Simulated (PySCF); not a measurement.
# PO2 (phosphorus dioxide): UB2PLYP/def2-TZVPP

What is the vertical ionisation energy of PO2 (phosphorus dioxide) at UB2PLYP/def2-TZVPP? The job is set up through a Python script.

The calculation is run with PySCF 2.14.0.

4 further runs of the same task are left out: 4 set aside as unsound or not needed. Runs told in other sessions of the task aren't counted.

### Step 1. The system as given

PO2 has 3 atoms, charge 0, and is taken as a doublet. As SMILES, `[O]P=O`. The coordinates come from a GFN2-xTB relaxation.

Bond lengths: O1–P2 1.464 Å, P2–O3 1.464 Å. Angles: O1–P2–O3 123.4°.

### Step 2. The energy at UB2PLYP/def2-TZVPP

geometry.xyz reads:

```xyz
3
O2P
O      0.331710     1.226310     0.317670
P     -0.403940     0.077030    -0.212130
O      0.072230    -1.303340    -0.105540
```

calc.py reads:

```python
from pyscf import gto, dft, mp

mol = gto.M(
    atom='geometry.xyz',
    verbose=4,
    charge=0,
    spin=1,
    max_memory=1860,
    basis='def2-tzvpp',
)

mf = dft.UKS(mol, xc='0.53*HF + 0.47*B88, 0.73*LYP')
mf.grids.level = 5
mf.conv_tol = 1e-10
mf.kernel()
if not mf.converged:
    mf = mf.newton().run(mf.mo_coeff, mf.mo_occ)

pt = mp.MP2(mf, frozen=7).run()
e_final = mf.e_tot + 0.27 * pt.e_corr
print('PT2 part  %.8f' % (0.27 * pt.e_corr))
print('E = %.10f Eh' % e_final)
```

Command:

```
OMP_NUM_THREADS=1 python calc.py
```

Standard output:

```text
PySCF version 2.14.0

[INPUT] num. atoms = 3
[INPUT] num. electrons = 31
[INPUT] charge = 0
[INPUT] spin (= nelec alpha-beta = 2S) = 1
[INPUT] symmetry False subgroup None
[INPUT] Mole.unit = angstrom
[INPUT] Symbol           X                Y                Z      unit          X                Y                Z       unit  Magmom
[INPUT]  1 O      0.331710000000   1.226310000000   0.317670000000 AA    0.626841052779   2.317390043815   0.600309297991 Bohr   0.0
[INPUT]  2 P     -0.403940000000   0.077030000000  -0.212130000000 AA   -0.763335970757   0.145565603375  -0.400867602804 Bohr   0.0
[INPUT]  3 O      0.072230000000  -1.303340000000  -0.105540000000 AA    0.136494917977  -2.462955647191  -0.199441695187 Bohr   0.0

nuclear repulsion = 99.8915577987568
number of shells = 36
number of NR pGTOs = 155
number of NR cGTOs = 104
basis = def2-tzvpp
ecp = {}

******** <class 'pyscf.dft.uks.UKS'> ********
method = UKS
initial guess = minao
damping factor = 0
level_shift factor = 0
DIIS = <class 'pyscf.scf.diis.CDIIS'>
diis_start_cycle = 1
diis_space = 8
diis_damp = 0
SCF conv_tol = 1e-10
SCF conv_tol_grad = None
SCF max_cycles = 50
direct_scf = True
direct_scf_tol = 1e-13
number electrons alpha = 16  beta = 15
XC library pyscf.dft.libxc version 7.0.0
    S. Lehtola, C. Steigemann, M. J.T. Oliveira, and M. A.L. Marques.,  SoftwareX 7, 1–5 (2018)
XC functionals = 0.53*HF + 0.47*B88, 0.73*LYP
    A. D. Becke.,  Phys. Rev. A 38, 3098 (1988)
    C. Lee, W. Yang, and R. G. Parr.,  Phys. Rev. B 37, 785 (1988)
    B. Miehlich, A. Savin, H. Stoll, and H. Preuss.,  Chem. Phys. Lett. 157, 200 (1989)
radial grids:
    Treutler-Ahlrichs [JCP 102, 346 (1995); DOI:10.1063/1.469408] (M4) radial grids

becke partition: Becke, JCP 88, 2547 (1988); DOI:10.1063/1.454033
pruning grids: <function nwchem_prune>
grids dens level: 5
symmetrized grids: False
atomic radii adjust function: <function treutler_atomic_radii_adjust>
small_rho_cutoff = 0
Set gradient conv threshold to 1e-05
tot grids = 129544
init E= -491.866566272861
[... the frontier-level lines of each cycle are left out ...]


cycle= 1 E= -491.261261053642  delta_E= 0.605  |g|= 0.699  |ddm|=  1.5
cycle= 2 E= -490.983083799838  delta_E= 0.278  |g|= 1.13  |ddm|= 1.07
cycle= 3 E= -491.45981144411  delta_E= -0.477  |g|= 0.0295  |ddm|= 0.587
cycle= 4 E= -491.460736514807  delta_E= -0.000925  |g|= 0.0146  |ddm|= 0.073
cycle= 5 E= -491.460918264638  delta_E= -0.000182  |g|= 0.00561  |ddm|= 0.0185
cycle= 6 E= -491.460984641093  delta_E= -6.64e-05  |g|= 0.00274  |ddm|= 0.0123
cycle= 7 E= -491.460996385623  delta_E= -1.17e-05  |g|= 0.00283  |ddm|= 0.00505
cycle= 8 E= -491.461004033721  delta_E= -7.65e-06  |g|= 0.000869  |ddm|= 0.00393
cycle= 9 E= -491.46100575354  delta_E= -1.72e-06  |g|= 0.000241  |ddm|= 0.00279
cycle= 10 E= -491.461005897513  delta_E= -1.44e-07  |g|= 7.43e-05  |ddm|= 0.000774
cycle= 11 E= -491.461005907027  delta_E= -9.51e-09  |g|= 5.4e-05  |ddm|= 0.000129
cycle= 12 E= -491.461005910733  delta_E= -3.71e-09  |g|= 1.76e-05  |ddm|= 0.000103
cycle= 13 E= -491.461005911523  delta_E= -7.9e-10  |g|= 6.29e-06  |ddm|= 4.12e-05
cycle= 14 E= -491.461005911652  delta_E= -1.29e-10  |g|= 2.38e-06  |ddm|= 1.92e-05
cycle= 15 E= -491.461005911673  delta_E= -2.07e-11  |g|= 1.54e-06  |ddm|= 7.22e-06
Extra cycle  E= -491.461005911677  delta_E= -4.32e-12  |g|= 1.42e-06  |ddm|= 2.94e-06
converged SCF energy = -491.461005911677  <S^2> = 0.76453103  2S+1 = 2.0144786

******** <class 'pyscf.mp.ump2.UMP2'> ********
nocc = (np.int64(9), np.int64(8)), nmo = (97, 97)
frozen orbitals 7
E(UMP2) = -492.213950675528  E_corr = -0.752944763850848
E(SCS-UMP2) = -492.186058018418  E_corr = -0.72505210674111
E_corr(same-spin) = -0.205940319092202
E_corr(oppo-spin) = -0.547004444758646
PT2 part  -0.20329509
E = -491.6643009979 Eh
```

Run time: 25 s. Hardware: 1 thread of Arm Neoverse V2, shared host; peak memory 0.52 GiB.

### Step 3. The singlet cation at the same level

run.py reads:

```python
from pyscf import gto, dft, mp

mol = gto.Mole()
mol.atom = '''
O      0.626841     2.317390     0.600309
P     -0.763336     0.145566    -0.400868
O      0.136495    -2.462956    -0.199442
'''
mol.basis = 'def2-tzvpp'
mol.unit = 'bohr'
mol.max_memory = 1860
mol.verbose = 3
mol.charge = 1
mol.build()

mf = dft.RKS(mol, xc='0.53*HF + 0.47*B88, 0.73*LYP')
mf.conv_tol = 1e-10
mf.grids.level = 5
mf.kernel()
if not mf.converged:
    mf = mf.newton().run(mf.mo_coeff, mf.mo_occ)

pt = mp.MP2(mf, frozen=7).run()
etot = mf.e_tot + 0.27 * pt.e_corr
print('PT2 part  %.8f' % (0.27 * pt.e_corr))
print('E(%s) = %.9f' % ('B2PLYP', etot))
```

Command:

```
OMP_NUM_THREADS=1 python run.py
```

Standard output:

```text
converged SCF energy = -491.011459242215
E(RMP2) = -491.830507687361  E_corr = -0.819048445146752
E(SCS-RMP2) = -491.804927642497  E_corr = -0.793468400282241
PT2 part  -0.22114308
E(B2PLYP) = -491.232602322
```

Run time: 11 s. Hardware: 1 thread of Arm Neoverse V2, shared host; peak memory 0.52 GiB.

### Step 4. Results

At UB2PLYP/def2-TZVPP, 7 core orbitals frozen:

```
                                                             quantity          value
                                            doublet PO2: total energy  -491.66430 Eh
                                doublet PO2: dipole moment (SCF part)         2.23 D
doublet PO2: HOMO energy (SCF part's orbitals) (highest over α and β)      -10.84 eV
 doublet PO2: LUMO energy (SCF part's orbitals) (lowest over α and β)       -4.09 eV
                                                    doublet PO2: ⟨S²⟩          0.765
                                         singlet cation: total energy  -491.23260 Eh
                    singlet cation: HOMO energy (SCF part's orbitals)      -19.92 eV
                    singlet cation: LUMO energy (SCF part's orbitals)      -13.60 eV
                  singlet cation: HOMO–LUMO gap (SCF part's orbitals)        6.32 eV
                   vertical ionisation energy (to the singlet cation)      11.747 eV
```

**Reading.** Removing an electron at fixed nuclei costs 11.75 eV (271 kcal/mol).
